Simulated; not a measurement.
We consider spinel CdIn2S4, described by RPBE (plane waves, PAW).

Run with plane-wave cutoff 520 eV, 6×6×6 k mesh, Fermi–Dirac smearing 0.01 eV, scalar-relativistic PAW data made under PBE.

Computed points:

| V (Å³/atom) | E − E_lowest (meV/atom) | P (GPa) |
|---|---|---|
| 23.699 | 7.65 | 2.574 |
| 24.193 | 1.84 | 1.215 |
| 24.686 | 0.00 | 0.002 |
| 25.180 | 1.68 | -1.075 |
| 25.674 | 6.50 | -2.036 |

### Question
Estimate the bulk modulus from the pressures at 24.193 and 25.180 Å³/atom, and compare it with a fit to all energies.

### Answer
B = −V dP/dV. Between V = 24.193 and 25.180 Å³/atom, dP/dV = (-1.075 − (1.215))/(25.180 − 24.193) = -2.32 GPa per Å³/atom; at the midpoint 24.687 Å³/atom this gives B ≈ 57.3 GPa. The third-order Birch–Murnaghan fit gives V0 = 24.688 Å³/atom, B0 = 57.1 GPa, B′ = 4.8, which lies within 1 % of that estimate.

Shape and atoms are relaxed at each volume.

Measured, for comparison: bulk modulus 78 GPa (temperature not stated, not corrected to a static lattice, high-pressure X-ray diffraction (their note d); as tabulated in Krasnenko and Brik (2014), arXiv:1310.3228); equilibrium volume per atom 22.73 Å³/atom (temperature not stated, not corrected to a static lattice; as tabulated in Krasnenko and Brik (2014), arXiv:1310.3228). Computed (rounded) less measured: bulk modulus -27 %, equilibrium volume per atom +8.6 %.

Note: the bulk modulus comes from volumes at which shape and atoms were relaxed.

Spin–orbit coupling is not included.

Static lattice: no zero-point or thermal effects.
